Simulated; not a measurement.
In plane-wave PAW PBEsol, CsCl in the CsCl type structure (Pm-3m) relaxes to a = 4.069 Å. Cs has 8 nearest neighbours from 3.52 Å (cubic); Cl has 8 nearest neighbours from 3.52 Å (cubic). Its formation energy from the elements is -1.96 eV/atom, with no fitted shifts.

The Kohn–Sham gap is 5.23 eV (direct). The valence maximum lies at Γ and the conduction minimum at Γ. The screened hybrid HSE06 puts the gap at 6.64 eV. Gap from PBEsol with spin–orbit coupling: 5.15 eV.

The bulk modulus is 18.5 GPa.

Measured, for comparison: B₀ (GPa) 18.2 [room temperature; as given in arXiv:1605.08080] against 18.5; ΔH_f (eV/atom) -2.29 [room temperature; 298 K; as given in McBride, Gordon, Reno, NASA TM-4513 (1993)] against -1.96. The calculation is for a static lattice.

The PBEsol relaxation kept the symmetry of its start. The references are the lowest solids computed at this level, not always the standard phases (solids in place of the gases). Spin–orbit coupling is left out wherever it is not named.

Potentials: the later of the program's two PAW sets.
